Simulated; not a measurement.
# Computed properties of CuI

CuI:
```xyz
2
Lattice="0.0000 2.9310 2.9310 2.9310 0.0000 2.9310 2.9310 2.9310 0.0000" Properties=species:S:1:pos:R:3 pbc="T T T"
I      4.3965     4.3965     4.3965
Cu     0.0000     0.0000     0.0000
```

Space group F-43m (No. 216), zinc blende; conventional cell a = b = c = 5.862 Å, α = β = γ = 90.00°.

Method: plane-wave PAW LDA. Geometry: relaxed at this level of theory. Other levels are named where they apply.

Cell and energy:

- Volume per atom = 25.18 Å³
- Density = 6.28 g/cm³
- Formation energy from the elements (no fitted shifts) = -0.11 eV/atom

Electronic structure:

* **Band gap**: 1.22 eV (direct)
* **Valence-band maximum**: at Γ
* **Conduction-band minimum**: at Γ
* **Electron effective mass**: 0.14 mₑ (isotropic)
* **Hole effective mass, band 1 of 3 at the edge**: 0.59 along [100], 2.8 along [110], 1.2 along [111] (mₑ)
* **Hole effective mass, band 2 of 3 at the edge**: 0.59 along [100], 0.59 along [110], 1.2 along [111] (mₑ)
* **Hole effective mass, band 3 of 3 at the edge**: 0.19 along [100], 0.15 along [110], 0.14 along [111] (mₑ)

Mechanics:

- Bulk modulus (Birch–Murnaghan fit) = 567 kbar
- Pressure derivative B′ = 5.1
- Elastic constants (relaxed ions, GPa) = C11 = 71.1, C12 = 49.5, C44 = 26.8
- Mechanical stability = stable (all eigenvalues of C positive)
- Hill bulk and shear moduli = 56.7 and 18.6 GPa
- Young's modulus = 50.3 GPa
- Poisson's ratio = 0.35
- Debye temperature from the elastic constants = 197 K
- Piezoelectric stress constants (proper, relaxed ions, C/m²) = e14 = e25 = e36 = -0.07

Dielectric response:

Electronic dielectric constant ε∞ (DFPT): 6.83
Static dielectric constant ε0 (ions relaxed, cell fixed): 7.71
Born charges (a third of the trace): I -0.96, Cu +0.96 e
Largest static χ(2) component: 11 pm/V

Phonons:

Highest zone-centre frequency (without LO–TO term): 156 cm⁻¹
Zone-centre stability: no imaginary mode at Γ
Dynamical stability on the path: stable (no imaginary branch)
Zero-point energy: 21.6 meV/atom
Vibrational entropy at 300 K: 43.2 J/(K·mol of atoms)

Measured values beside these (the calculation is for a static lattice, so differences also hold thermal and zero-point effects unless the basis says static lattice):

```tsv
quantity	measured	LDA	basis and source
gap (eV)	3.12	1.22 (no spin–orbit coupling)	temperature not stated; as given in arXiv:2211.14644
a (Å)	6.053	5.862	temperature not stated; as given in arXiv:2305.18931
B₀ (GPa)	36.6	56.7	temperature not stated; as given in Abhijith M. Gopakumar, M. K. Gupta, R. Mittal et al., Physical Chemistry Chemical Physics (2017), arXiv:1612.07068
ε∞	4.84	6.83	temperature not stated; square of the low-frequency refractive index; as given in Yuwei Li, Jifeng Sun, David J. Singh, Physical Review Materials (2018), arXiv:1803.04771
ΔH_f (eV/atom)	-0.35	-0.11	room temperature; 298 K; as given in Amanda Wang, Ryan Kingsbury, Matthew McDermott et al., Scientific Reports (2021), doi:10.1038/s41598-021-94550-5
```

Symmetry was held in the LDA relaxation. No spin polarisation was allowed. The volume moved by -17 % from the start of the relaxation. Signs of piezoelectric constants follow the polarity of the cell as given. The references are the lowest solids computed at this level, not always the standard phases. Scalar-relativistic: spin–orbit coupling is off unless named, which matters more the heavier the elements.

Potentials: the later of the program's two PAW sets.
